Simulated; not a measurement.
# AlH2O (quartet): PBE, r2SCAN, PBE0, B3LYP, wB97M-V, B2PLYP over vertical spin and charge gaps, 6-31G, part 2 of 3

Gaussian basis; 6-31G, all electrons in the functionals, frozen cores in the correlation of double hybrids and RPA. The steps go on from the part before.

**14. PBE0, charge 0, sextet**

The input, in.yaml:

```yaml
crystal:
  periodic: [false, false, false]
  atoms:
    - {symbol: Al, position_ang: [0.000000, 0.000000, 0.653528]}
    - {symbol: O, position_ang: [0.000000, 0.000000, -1.093006]}
    - {symbol: H, position_ang: [0.000000, -1.622098, -0.072304]}
    - {symbol: H, position_ang: [0.000000, 1.622098, -0.072304]}
basis:
  gaussian: {orbitals: 6-31G}
magnetization: {spin_polarized: true, initial_magnetization: 5}
hamiltonian: {xc: {name: PBE0}}
output: {orbitals: {seedname: orbitals}}
```

Run with:

```console
> dft run in.yaml --threads 1 --pin off --events-out ev --progress --plain --max-ram 4096MiB --backend cpu
```

Log, cut to the lines that bear on the results:

```text
Functional definition: PBE0
  name "PBE0"
  cite "Adamo & Barone, J. Chem. Phys. 110, 6158 (1999) doi:10.1063/1.478522"
  cite "Perdew, Burke & Ernzerhof, Phys. Rev. Lett. 77, 3865 (1996) doi:10.1103/PhysRevLett.77.3865"
  parent pbe
[...]
277 factors; integrals over basis functions are off by at most 2.1e-4 eV
[...]
mean field -8659.49054783 eV, -318.2304080193 hartree, gradient 2.8e-5 eV, S^2 8.758541; 1 other end points of the search recorded, 0 dependent functions left out
reference -8659.49057881 eV, -318.2304091578 hartree; 14, 9 occupied and 12, 17 virtual orbitals, 277 factors
Total energy: -8659.49057881 eV, -318.2304091578 hartree
```

Run time: 0.79 s. Hardware: 1 thread of AMD EPYC 7R13, shared host.

From the report: ⟨S²⟩ of the determinant 8.759 (pure sextet: 8.75).

From charge 0, quartet: +410.4 kJ/mol.

**15. PBE0, charge 1, triplet**

in.yaml, as its differences from that of step 14:

```diff
@@ -9,3 +9,4 @@
   gaussian: {orbitals: 6-31G}
-magnetization: {spin_polarized: true, initial_magnetization: 5}
+total_charge: 1
+magnetization: {spin_polarized: true, initial_magnetization: 2}
 hamiltonian: {xc: {name: PBE0}}
```

The command is unchanged.

Log, cut to the lines that bear on the results:

```text
Functional definition: PBE0
  name "PBE0"
  cite "Adamo & Barone, J. Chem. Phys. 110, 6158 (1999) doi:10.1063/1.478522"
  cite "Perdew, Burke & Ernzerhof, Phys. Rev. Lett. 77, 3865 (1996) doi:10.1103/PhysRevLett.77.3865"
  parent pbe
[...]
277 factors; integrals over basis functions are off by at most 2.1e-4 eV
[...]
mean field -8655.52102181 eV, -318.0845306287 hartree, gradient 9.6e-6 eV, S^2 2.011964; 2 other end points of the search recorded, 0 dependent functions left out
reference -8655.52105113 eV, -318.0845317062 hartree; 12, 10 occupied and 14, 16 virtual orbitals, 277 factors
Total energy: -8655.52105113 eV, -318.0845317062 hartree
```

Wall time 1.2 s (1 thread of AMD EPYC 7R13, shared host).

From the report: ⟨S²⟩ of the determinant 2.012 (pure triplet: 2.00).

From charge 0, quartet: +793.4 kJ/mol.

Orbitals, density, ELF and potential are computed afterwards from the orbital file.

Frontier orbitals at PBE0/6-31G (alpha spin), with the share of their density that lies nearest to each atom:

| orbital | energy (eV) | lies on |
| --- | --- | --- |
| HOMO-1 | -16.40 | Al1 32 %; O2 29 %; H3, H4 about 20 % each |
| HOMO | -14.86 | O2 31 %; H3, H4 about 29 % each; Al1 12 % |
| LUMO | -10.44 | Al1 53 %; H3, H4 about 23 % each |

ELF in a plane through or near 4 of the atoms.

Values, 10 rows by 14 columns:
```
0.00 0.00 0.00 0.00 0.00 0.00 0.00 0.00 0.00 0.00 0.00 0.00 0.00 0.00
0.00 0.00 0.00 0.00 0.00 0.04 0.11 0.11 0.09 0.01 0.00 0.00 0.00 0.00
0.00 0.00 0.00 0.06 0.54 0.77 0.51 0.37 0.68 0.72 0.25 0.00 0.00 0.00
0.00 0.00 0.14 0.90 0.99 0.94 0.13 0.40 0.26 0.99 0.98 0.58 0.00 0.00
0.00 0.00 0.84 1.00 1.00 0.95 0.43 0.69 0.18 1.00 1.00 0.98 0.07 0.00
0.00 0.00 0.91 1.00 1.00 0.80 0.35 0.38 0.33 0.98 1.00 0.99 0.11 0.00
0.00 0.00 0.30 0.80 0.35 0.16 0.75 0.38 0.69 0.14 0.66 0.71 0.01 0.00
0.00 0.00 0.00 0.01 0.00 0.17 0.64 0.69 0.50 0.04 0.00 0.00 0.00 0.00
0.00 0.00 0.00 0.00 0.00 0.01 0.09 0.10 0.06 0.00 0.00 0.00 0.00 0.00
0.00 0.00 0.00 0.00 0.00 0.00 0.00 0.00 0.00 0.00 0.00 0.00 0.00 0.00
```
The map spans 8.4 Å across and 7.1 Å up, centred on the molecule. Atoms in the plane (x, y in Å): Al1 (0.0, 0.8), O2 (0.0, -0.9), H3 (-1.6, 0.1), H4 (1.6, 0.1).

log10 of the density (e/Å³) in the same plane.

Ten even steps from '0' (-4.0) to '9' (1.5):
```
0000000000000000000000000000
0000000001112222111000000000
0000000011222332221100000000
0000001223334444333221000000
0000012233444444443322100000
0000123344555555554433210000
0001233445556776655443321000
0001334556668998666554331000
0012345566668998666655432100
0012345677666666667765432100
0012345666666776666665432100
0001334555567887655554331000
0001234445578998755444321000
0000122334567887654332210000
0000011233456776643321100000
0000000012345555432100000000
0000000001234444321000000000
0000000000012222100000000000
0000000000000000000000000000
0000000000000000000000000000
```
The map spans 8.4 Å across and 7.1 Å up, centred on the molecule. Atoms in the plane (x, y in Å): Al1 (0.0, 0.8), O2 (0.0, -0.9), H3 (-1.6, 0.1), H4 (1.6, 0.1).

On the surface of density 0.002 e/bohr³ the electrostatic potential runs from 3.77 V near O2 to 10.23 V near Al1.

The spin density lies nearest to O2 67 %; H3, H4 about 12 % each; Al1 10 %.

**16. PBE0, charge 1, quintet**

in.yaml, as its differences from that of step 15:

```diff
@@ -10,4 +10,4 @@
 total_charge: 1
-magnetization: {spin_polarized: true, initial_magnetization: 2}
+magnetization: {spin_polarized: true, initial_magnetization: 4}
 hamiltonian: {xc: {name: PBE0}}
-output: {orbitals: {seedname: orbitals}}
+output: {forces: true, orbitals: {seedname: orbitals}}
```

The command is unchanged.

Log:

```text
Functional definition: PBE0
  name "PBE0"
  cite "Adamo & Barone, J. Chem. Phys. 110, 6158 (1999) doi:10.1063/1.478522"
  cite "Perdew, Burke & Ernzerhof, Phys. Rev. Lett. 77, 3865 (1996) doi:10.1103/PhysRevLett.77.3865"
  parent pbe
  parameter a = 0.25
  parameter kappa = 0.804
  parameter beta = 0.06672455060314922
  exchange = (1 - a)*pbe_x(kappa = kappa, mu = beta*pi^2/3) + a*exact_x
  correlation = pbe_c(beta = beta)
277 factors; integrals over basis functions are off by at most 2.1e-4 eV
mean field evaluation 1: about -8643.9672 eV, gradient 4.4e1 eV
mean field evaluation 2: about -8591.4322 eV, gradient 9.0e1 eV
mean field evaluation 4: about -8652.7907 eV, gradient 2.6e0 eV
mean field evaluation 8: about -8652.8946 eV, gradient 4.2e-1 eV
mean field evaluation 16: about -8652.8957 eV, gradient 9.7e-5 eV
mean field -8652.89573921 eV, -317.9880532725 hartree, gradient 2.6e-5 eV, S^2 6.013233; 1 other end points of the search recorded, 0 dependent functions left out
the calculation of the forces begins
reference -8652.89576870 eV, -317.9880543562 hartree; 13, 9 occupied and 13, 17 virtual orbitals, 277 factors
Total energy: -8652.89576870 eV, -317.9880543562 hartree
Atom 0 at     0.000000     0.000000     0.653528 Å, force    -0.000000    -0.000000     5.895320 eV/Å
Atom 1 at     0.000000     0.000000    -1.093006 Å, force     0.000000     0.000000    -4.761838 eV/Å
Atom 2 at     0.000000    -1.622098    -0.072304 Å, force     0.000000    -1.387842    -0.566741 eV/Å
Atom 3 at     0.000000     1.622098    -0.072304 Å, force     0.000000     1.387842    -0.566741 eV/Å
Dipole moment:     0.000000    -0.000000     0.548766 e Å
```

Wall time 0.97 s (1 thread of AMD EPYC 7R13, shared host).

From the report: ⟨S²⟩ of the determinant 6.013 (pure quintet: 6.00).

From charge 0, quartet: +1046.7 kJ/mol.

The fields below are evaluated on a grid from the run's orbitals.

Frontier orbitals at PBE0/6-31G (alpha spin), with the share of their density that lies nearest to each atom:

| orbital | energy (eV) | lies on |
| --- | --- | --- |
| HOMO | -12.82 | Al1 60 %; H3, H4 about 20 % each |
| LUMO | -8.77 | Al1 75 %; H3, H4 about 9 % each; O2 7 % |

ELF in a plane through or near 4 of the atoms.

Ten even steps from ' ' (0.00) to '@' (1.00):
```
                                                        
                    ..--++****++--..                    
                  ..--##%%@@@@%%##--..                  
                  --##@@@@@@@@@@@@**--                  
                  --##@@@@@@@@@@@@##--                  
                  --**##==::::==##**--..                
          ........--++::..----..::++--::......          
        ==##%%%%##**++  ++####++..==**##%%%%##==        
      ..%%@@@@@@@@@@##  ==##**==..##@@@@@@@@@@%%        
      ::@@@@@@@@@@@@%%::........--%%@@@@@@@@@@@@::      
      ::@@@@@@@@@@@@##--========--##@@@@@@@@@@@@::      
      ..%%@@@@@@%%++::**%%####%%**::++%%@@@@@@##        
        ==%%%%##--..::%%%%--==%%%%::..==##%%%%==        
          ....      --%%%%%%%%%%%%--      ....          
                    --##%%%%%%%%##--                    
                    ..==++++++++==..                    
                      ..::::::::..                      
                                                        
                                                        
                                                        
```
The map spans 8.4 Å across and 7.1 Å up, centred on the molecule. Atoms in the plane (x, y in Å): Al1 (0.0, 0.8), O2 (0.0, -0.9), H3 (-1.6, 0.1), H4 (1.6, 0.1).

On the surface of density 0.002 e/bohr³ the electrostatic potential runs from 4.01 V near O2 to 9.73 V near Al1.

The spin density lies nearest to O2 41 %; Al1 23 %; H3, H4 about 18 % each.

**17. B3LYP, charge 0, quartet**

in.yaml, as its differences from that of step 16:

```diff
@@ -9,5 +9,3 @@
   gaussian: {orbitals: 6-31G}
-total_charge: 1
-magnetization: {spin_polarized: true, initial_magnetization: 4}
-hamiltonian: {xc: {name: PBE0}}
-output: {forces: true, orbitals: {seedname: orbitals}}
+magnetization: {spin_polarized: true, initial_magnetization: 3}
+hamiltonian: {xc: {name: B3LYP}}
```

Same command.

Log, cut to the lines that bear on the results:

```text
Functional definition: B3LYP
  name "B3LYP"
  cite "Stephens, Devlin, Chabalowski & Frisch, J. Phys. Chem. 98, 11623 (1994) doi:10.1021/j100096a001"
  cite "Becke, Phys. Rev. A 38, 3098 (1988) doi:10.1103/PhysRevA.38.3098"
  cite "Lee, Yang & Parr, Phys. Rev. B 37, 785 (1988) doi:10.1103/PhysRevB.37.785"
  cite "Vosko, Wilk & Nusair, Can. J. Phys. 58, 1200 (1980) doi:10.1139/p80-159"
[...]
277 factors; integrals over basis functions are off by at most 2.1e-4 eV
[...]
mean field -8669.80543573 eV, -318.6094731577 hartree, gradient 1.2e-5 eV, S^2 3.766457; 1 other end points of the search recorded, 0 dependent functions left out
reference -8669.80563711 eV, -318.6094805585 hartree; 13, 10 occupied and 13, 16 virtual orbitals, 277 factors
Total energy: -8669.80563711 eV, -318.6094805585 hartree
```

It took 0.79 s on 1 thread of AMD EPYC 7R13, shared host.

From the report: ⟨S²⟩ of the determinant 3.766 (pure quartet: 3.75).

**18. B3LYP, charge 0, doublet**

in.yaml, as its differences from that of step 17:

```diff
@@ -9,3 +9,3 @@
   gaussian: {orbitals: 6-31G}
-magnetization: {spin_polarized: true, initial_magnetization: 3}
+magnetization: {spin_polarized: true, initial_magnetization: 1}
 hamiltonian: {xc: {name: B3LYP}}
```

Same command.

Log, cut to the lines that bear on the results:

```text
Functional definition: B3LYP
  name "B3LYP"
  cite "Stephens, Devlin, Chabalowski & Frisch, J. Phys. Chem. 98, 11623 (1994) doi:10.1021/j100096a001"
  cite "Becke, Phys. Rev. A 38, 3098 (1988) doi:10.1103/PhysRevA.38.3098"
  cite "Lee, Yang & Parr, Phys. Rev. B 37, 785 (1988) doi:10.1103/PhysRevB.37.785"
  cite "Vosko, Wilk & Nusair, Can. J. Phys. 58, 1200 (1980) doi:10.1139/p80-159"
[...]
277 factors; integrals over basis functions are off by at most 2.1e-4 eV
[...]
mean field -8671.24464467 eV, -318.6623631108 hartree, gradient 2.7e-5 eV, S^2 0.795596; 3 other end points of the search recorded, 0 dependent functions left out
reference -8671.24485005 eV, -318.6623706586 hartree; 12, 11 occupied and 14, 15 virtual orbitals, 277 factors
Total energy: -8671.24485005 eV, -318.6623706586 hartree
```

Run time: 1.1 s. Hardware: 1 thread of AMD EPYC 7R13, shared host.

From the report: ⟨S²⟩ of the determinant 0.796 (pure doublet: 0.75).

From charge 0, quartet: -138.9 kJ/mol.

**19. B3LYP, charge 0, sextet**

in.yaml, as its differences from that of step 18:

```diff
@@ -9,3 +9,3 @@
   gaussian: {orbitals: 6-31G}
-magnetization: {spin_polarized: true, initial_magnetization: 1}
+magnetization: {spin_polarized: true, initial_magnetization: 5}
 hamiltonian: {xc: {name: B3LYP}}
```

The command is unchanged.

Log, cut to the lines that bear on the results:

```text
Functional definition: B3LYP
  name "B3LYP"
  cite "Stephens, Devlin, Chabalowski & Frisch, J. Phys. Chem. 98, 11623 (1994) doi:10.1021/j100096a001"
  cite "Becke, Phys. Rev. A 38, 3098 (1988) doi:10.1103/PhysRevA.38.3098"
  cite "Lee, Yang & Parr, Phys. Rev. B 37, 785 (1988) doi:10.1103/PhysRevB.37.785"
  cite "Vosko, Wilk & Nusair, Can. J. Phys. 58, 1200 (1980) doi:10.1139/p80-159"
[...]
277 factors; integrals over basis functions are off by at most 2.1e-4 eV
[...]
mean field -8665.24481249 eV, -318.4418733450 hartree, gradient 1.3e-5 eV, S^2 8.758382; 1 other end points of the search recorded, 0 dependent functions left out
reference -8665.24501978 eV, -318.4418809628 hartree; 14, 9 occupied and 12, 17 virtual orbitals, 277 factors
Total energy: -8665.24501978 eV, -318.4418809628 hartree
```

Wall time 0.84 s (1 thread of AMD EPYC 7R13, shared host).

From the report: ⟨S²⟩ of the determinant 8.758 (pure sextet: 8.75).

From charge 0, quartet: +440.0 kJ/mol.

**20. B3LYP, charge 1, triplet**

in.yaml, as its differences from that of step 19:

```diff
@@ -9,3 +9,4 @@
   gaussian: {orbitals: 6-31G}
-magnetization: {spin_polarized: true, initial_magnetization: 5}
+total_charge: 1
+magnetization: {spin_polarized: true, initial_magnetization: 2}
 hamiltonian: {xc: {name: B3LYP}}
```

Launched as before.

Log, cut to the lines that bear on the results:

```text
Functional definition: B3LYP
  name "B3LYP"
  cite "Stephens, Devlin, Chabalowski & Frisch, J. Phys. Chem. 98, 11623 (1994) doi:10.1021/j100096a001"
  cite "Becke, Phys. Rev. A 38, 3098 (1988) doi:10.1103/PhysRevA.38.3098"
  cite "Lee, Yang & Parr, Phys. Rev. B 37, 785 (1988) doi:10.1103/PhysRevB.37.785"
  cite "Vosko, Wilk & Nusair, Can. J. Phys. 58, 1200 (1980) doi:10.1139/p80-159"
[...]
277 factors; integrals over basis functions are off by at most 2.1e-4 eV
[...]
mean field -8661.57436184 eV, -318.3069867717 hartree, gradient 9.9e-6 eV, S^2 2.011898; 2 other end points of the search recorded, 0 dependent functions left out
reference -8661.57456386 eV, -318.3069941957 hartree; 12, 10 occupied and 14, 16 virtual orbitals, 277 factors
Total energy: -8661.57456386 eV, -318.3069941957 hartree
```

It took 1.2 s on 1 thread of AMD EPYC 7R13, shared host.

From the report: ⟨S²⟩ of the determinant 2.012 (pure triplet: 2.00).

From charge 0, quartet: +794.2 kJ/mol.

**21. B3LYP, charge 1, quintet**

in.yaml, as its differences from that of step 20:

```diff
@@ -10,3 +10,3 @@
 total_charge: 1
-magnetization: {spin_polarized: true, initial_magnetization: 2}
+magnetization: {spin_polarized: true, initial_magnetization: 4}
 hamiltonian: {xc: {name: B3LYP}}
```

Same command.

Log, cut to the lines that bear on the results:

```text
Functional definition: B3LYP
  name "B3LYP"
  cite "Stephens, Devlin, Chabalowski & Frisch, J. Phys. Chem. 98, 11623 (1994) doi:10.1021/j100096a001"
  cite "Becke, Phys. Rev. A 38, 3098 (1988) doi:10.1103/PhysRevA.38.3098"
  cite "Lee, Yang & Parr, Phys. Rev. B 37, 785 (1988) doi:10.1103/PhysRevB.37.785"
  cite "Vosko, Wilk & Nusair, Can. J. Phys. 58, 1200 (1980) doi:10.1139/p80-159"
[...]
277 factors; integrals over basis functions are off by at most 2.1e-4 eV
[...]
mean field -8658.81762736 eV, -318.2056786480 hartree, gradient 6.1e-5 eV, S^2 6.011848; 1 other end points of the search recorded, 0 dependent functions left out
reference -8658.81782536 eV, -318.2056859244 hartree; 13, 9 occupied and 13, 17 virtual orbitals, 277 factors
Total energy: -8658.81782536 eV, -318.2056859244 hartree
```

It took 0.76 s on 1 thread of AMD EPYC 7R13, shared host.

From the report: ⟨S²⟩ of the determinant 6.012 (pure quintet: 6.00).

From charge 0, quartet: +1060.2 kJ/mol.

**22. wB97M-V, charge 0, quartet**

in.yaml, as its differences from that of step 21:

```diff
@@ -9,4 +9,4 @@
   gaussian: {orbitals: 6-31G}
-total_charge: 1
-magnetization: {spin_polarized: true, initial_magnetization: 4}
-hamiltonian: {xc: {name: B3LYP}}
+magnetization: {spin_polarized: true, initial_magnetization: 3}
+hamiltonian: {xc: {name: wB97M-V}}
+output: {orbitals: {seedname: orbitals}}
```

Same command.

Log, cut to the lines that bear on the results:

```text
Functional definition: wB97M-V
  name "wB97M-V"
  cite "Mardirossian & Head-Gordon, J. Chem. Phys. 144, 214110 (2016) doi:10.1063/1.4952647"
  cite "Becke, J. Chem. Phys. 107, 8554 (1997) doi:10.1063/1.475007"
  cite "Vydrov & Van Voorhis, J. Chem. Phys. 133, 244103 (2010) doi:10.1063/1.3521275"
  # Of w^i u^j: cxij and so on, Table III.
[...]
  gx(w, u) = 1 - cx + cx01*u + cx10*w
[...]
277 factors; integrals over basis functions are off by at most 2.1e-4 eV
134 factors; integrals over basis functions are off by at most 6.1e-6 eV
[...]
mean field -8667.57380685 eV, -318.5274623094 hartree, gradient 3.4e-5 eV, S^2 3.767555; 1 other end points of the search recorded, 0 dependent functions left out
reference -8667.57384799 eV, -318.5274638211 hartree; 13, 10 occupied and 13, 16 virtual orbitals, 277 factors
Total energy: -8667.57384799 eV, -318.5274638211 hartree
```

Run time: 4.3 s. Hardware: 1 thread of AMD EPYC 7R13, shared host.

From the report: ⟨S²⟩ of the determinant 3.768 (pure quartet: 3.75).

**23. wB97M-V, charge 0, doublet**

in.yaml, as its differences from that of step 22:

```diff
@@ -9,4 +9,4 @@
   gaussian: {orbitals: 6-31G}
-magnetization: {spin_polarized: true, initial_magnetization: 3}
+magnetization: {spin_polarized: true, initial_magnetization: 1}
 hamiltonian: {xc: {name: wB97M-V}}
-output: {orbitals: {seedname: orbitals}}
+output: {forces: true, orbitals: {seedname: orbitals}}
```

Launched as before.

Log:

```text
Functional definition: wB97M-V
  name "wB97M-V"
  cite "Mardirossian & Head-Gordon, J. Chem. Phys. 144, 214110 (2016) doi:10.1063/1.4952647"
  cite "Becke, J. Chem. Phys. 107, 8554 (1997) doi:10.1063/1.475007"
  cite "Vydrov & Van Voorhis, J. Chem. Phys. 133, 244103 (2010) doi:10.1063/1.3521275"
  # Of w^i u^j: cxij and so on, Table III.
  parameter omega = 0.3/bohr
  parameter cx = 0.15
  parameter cx01 = 1.007
  parameter cx10 = 0.259
  parameter css00 = 0.443
  parameter css04 = -1.437
  parameter css10 = -4.535
  parameter css20 = -3.390
  parameter css43 = 4.278
  parameter cos00 = 1.000
  parameter cos10 = 1.358
  parameter cos20 = 2.924
  parameter cos21 = -8.812
  parameter cos60 = -1.390
  parameter cos61 = 9.142
  parameter b = 6.0
  parameter c = 0.01
  gx(w, u) = 1 - cx + cx01*u + cx10*w
  gss(w, u) = css00 + css04*u^4 + css10*w + css20*w^2 + css43*w^4*u^3
  gos(w, u) = cos00 + cos10*w + (cos20 + cos21*u)*w^2 + (cos60 + cos61*u)*w^6
  exchange = spin_sum(e_x_unif_sr(omega)*gx(b97_w, b97_u_x)) + cx*exact_x_sr(omega) + exact_x_lr(omega)
  correlation = spin_sum(e_c_pw_mod_same_spin*gss(b97_w, b97_u_same))
      + integral(e_c_pw_mod_opposite_spin*gos(b97_w_opposite, b97_u_opposite)) + vv10(b, c)
277 factors; integrals over basis functions are off by at most 2.1e-4 eV
134 factors; integrals over basis functions are off by at most 6.1e-6 eV
mean field evaluation 1: about -8659.0519 eV, gradient 4.4e1 eV
mean field evaluation 2: about -8569.7706 eV, gradient 1.1e2 eV
mean field evaluation 4: about -8669.0454 eV, gradient 2.8e0 eV
mean field evaluation 8: about -8669.2290 eV, gradient 1.3e-1 eV
mean field evaluation 16: about -8669.2308 eV, gradient 8.3e-3 eV
mean field evaluation 32: about -8669.1973 eV, gradient 1.0e0 eV
mean field -8669.23080765 eV, -318.5883559654 hartree, gradient 5.0e-5 eV, S^2 0.775277; 3 other end points of the search recorded, 0 dependent functions left out
the calculation of the forces begins
reference -8669.23085133 eV, -318.5883575707 hartree; 12, 11 occupied and 14, 15 virtual orbitals, 277 factors
Total energy: -8669.23085133 eV, -318.5883575707 hartree
Atom 0 at     0.000000     0.000000     0.653528 Å, force    -0.000000     0.000000    -1.855382 eV/Å
Atom 1 at     0.000000     0.000000    -1.093006 Å, force     0.000000    -0.000000    -1.653035 eV/Å
Atom 2 at     0.000000    -1.622098    -0.072304 Å, force    -0.000000     0.426094     1.754209 eV/Å
Atom 3 at     0.000000     1.622098    -0.072304 Å, force     0.000000    -0.426094     1.754209 eV/Å
Dipole moment:     0.000000    -0.000000     0.914428 e Å
```

Run time: 5.5 s. Hardware: 1 thread of AMD EPYC 7R13, shared host.

From the report: ⟨S²⟩ of the determinant 0.775 (pure doublet: 0.75).

From charge 0, quartet: -159.9 kJ/mol.

**24. wB97M-V, charge 0, sextet**

in.yaml, as its differences from that of step 23:

```diff
@@ -9,4 +9,4 @@
   gaussian: {orbitals: 6-31G}
-magnetization: {spin_polarized: true, initial_magnetization: 1}
+magnetization: {spin_polarized: true, initial_magnetization: 5}
 hamiltonian: {xc: {name: wB97M-V}}
-output: {forces: true, orbitals: {seedname: orbitals}}
+output: {orbitals: {seedname: orbitals}}
```

The command is unchanged.

Log, cut to the lines that bear on the results:

```text
Functional definition: wB97M-V
  name "wB97M-V"
  cite "Mardirossian & Head-Gordon, J. Chem. Phys. 144, 214110 (2016) doi:10.1063/1.4952647"
  cite "Becke, J. Chem. Phys. 107, 8554 (1997) doi:10.1063/1.475007"
  cite "Vydrov & Van Voorhis, J. Chem. Phys. 133, 244103 (2010) doi:10.1063/1.3521275"
  # Of w^i u^j: cxij and so on, Table III.
[...]
  gx(w, u) = 1 - cx + cx01*u + cx10*w
[...]
277 factors; integrals over basis functions are off by at most 2.1e-4 eV
134 factors; integrals over basis functions are off by at most 6.1e-6 eV
[...]
mean field -8662.97820017 eV, -318.3585768788 hartree, gradient 2.9e-5 eV, S^2 8.759191; 1 other end points of the search recorded, 0 dependent functions left out
reference -8662.97823866 eV, -318.3585782933 hartree; 14, 9 occupied and 12, 17 virtual orbitals, 277 factors
Total energy: -8662.97823866 eV, -318.3585782933 hartree
```

Run time: 3.4 s. Hardware: 1 thread of AMD EPYC 7R13, shared host.

From the report: ⟨S²⟩ of the determinant 8.759 (pure sextet: 8.75).

From charge 0, quartet: +443.4 kJ/mol.

(Continued in part 3 of 3.)
